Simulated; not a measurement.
**Computed properties of SnS$_{2}$**

SnS2:
```
SnS2
1.0
    3.70259     0.00000     0.00000
   -1.85130     3.20654     0.00000
    0.00000     0.00000     6.98690
Sn S
1 2
Direct
  0.00000   0.00000   0.00000
  0.33333   0.66667   0.21156
  0.66667   0.33333   0.78844
```

Space group P-3m1 (No. 164), CdI2 type; conventional cell a = b = 3.7026 Å, c = 6.9869 Å, α = β = 90.00°, γ = 120.00°.

Method: DFT-PBE with PAW potentials. The cell and atoms are relaxed at this level. Other levels are named where they apply.

Cell and energy:

```
Quantity                                                      Result
-----------------------------------------------------  -------------
Volume per atom                                             27.65 Å³
Density                                                   3.66 g/cm³
Formation energy from the elements (no fitted shifts)  -0.39 eV/atom
```

Electronic structure:

```
Property                                                                                                                        Value
----------------------------------------  -------------------------------------------------------------------------------------------
Band gap                                                                                                           1.53 eV (indirect)
Valence-band maximum                      off the standard path, at k = (0.000, 0.151, -0.128) in fractions of the reciprocal vectors
Conduction-band minimum                                                                                   at L (3 equivalent valleys)
Smallest direct gap on the standard path                                                                                      1.80 eV
```

Measured values beside these (the calculation is for a static lattice, so differences also hold thermal and zero-point effects unless the basis says static lattice):

| quantity | measured | PBE | basis and source |
|---|---|---|---|
| gap (eV) | 2.18 | 1.53 (no spin–orbit coupling) | indirect; temperature not stated; as given in Joseph M. Gonzalez, Ivan I. Oleynik, Physical review. B. (2016), arXiv:1609.04381 |
| a (Å) | 3.646 | 3.703 | room temperature; as given in arXiv:1803.05430 |
| c (Å) | 5.893 | 6.987 (so far off that another phase or state, or a fault of the measured value, is possible) | room temperature; as given in arXiv:1803.05430 |
| ΔH_f (eV/atom) | -0.53 | -0.39 | room temperature; 298 K; as given in Yubo Zhang, Daniil A. Kitchaev, Julia Yang et al., npj Computational Materials (2018), doi:10.1038/s41524-018-0065-z |

The PBE relaxation kept the symmetry of its start. The volume lies over 15 % above that of the usual cell of this phase: another minimum, or an error of the functional. A crystal of weakly bound layers computed without a dispersion correction: the cell and the soft elastic constants depend strongly on that. The references are the lowest solids computed at this level, not always the standard phases. Scalar-relativistic: spin–orbit coupling is off unless named, which matters more the heavier the elements.

Potentials: the earlier of the program's two PAW sets.
